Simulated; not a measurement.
Black phosphorus: properties by level of theory

Reference values: band gap 0.35 eV (measured, temperature not stated, no zero-point or thermal correction; as tabulated in Das et al. (2018), arXiv:1807.05623).

| level (code) | cohesive energy (eV/atom) | band gap (eV) |
|---|---|---|
| PBE | ___ | 0.00 |
| PBEsol | 3.90 | 0.00 |
| r²SCAN | ___ | 0.00 |
| PBE0 | ___ | ___ |

What belongs in the gaps?


- PBE, cohesive energy (eV/atom): 3.48
- r²SCAN, cohesive energy (eV/atom): 3.39
- PBE0, cohesive energy (eV/atom): 3.32
- PBE0, band gap (eV): 0.73

Computed values are for a static lattice. A gap of zero means that the bands touch or overlap; how far they overlap is not shown.  Band gaps are at the measured cell (atoms relaxed with PBEsol). Cutoffs and k meshes differ between the levels. The program's density-functional and Hartree–Fock values are scalar-relativistic unless marked +SOC, with PAW data made under PBE.

Caveats: the cells behind the cohesive energies come from levels without a dispersion term, which matters for the spacing of layers, chains or molecules (PBE, PBEsol, r²SCAN, PBE0). The program's density-functional and Hartree–Fock values are scalar-relativistic unless marked +SOC, with PAW data made under PBE.

Cohesive energies are at each level's own relaxed cell (PBE 21.35, PBEsol 17.92, r²SCAN 20.71, PBE0 20.64 Å³/atom).
